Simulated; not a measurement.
Antiferromagnetic bcc Cr, treated with PBE0 (PAW).

Settings: plane-wave cutoff 460 eV, 10×10×10 k mesh, Fermi–Dirac smearing 0.05 eV, spin-polarised with opposed moments, scalar-relativistic PAW data made under PBE.

The volume scan:

```tsv
V (Å³/atom)	E − E_lowest (meV/atom)
13.409	12.29
13.762	2.88
14.166	0.00
14.467	2.62
14.820	10.07
```

Q: Fit the third-order Birch–Murnaghan equation and give B0 and B′.

A: V0 = 14.114 Å³/atom, B0 = 101 GPa, B′ = 5.0 (fit to the energies at full precision).

Measured, for comparison: bulk modulus 194 GPa (corrected for temperature and zero-point phonon effects, our sources range from 174 to 205; as tabulated in Levämäki et al. (2014), arXiv:1402.3671); equilibrium volume per atom 11.91 Å³/atom (corrected for temperature and zero-point phonon effects; as tabulated in Levämäki et al. (2014), arXiv:1402.3671). Computed (rounded) less measured: bulk modulus not scored (sources differ), equilibrium volume per atom +18.5 %.

Note: the cell is over a tenth larger than the published one: the run ended in a state with moments of about 3 μB per atom and a gap of 0.42 eV on the k mesh, whereas real chromium is a metal with much smaller moments, so the volume and bulk modulus belong to that high-moment state; the commensurate order stands in for chromium's spin-density wave, and the size of the moments varies much between levels; the collinear magnetic order is the start's and need not be the measured one.

Computed values are for the static lattice.

The program is a quantum-chemistry and plane-wave code.
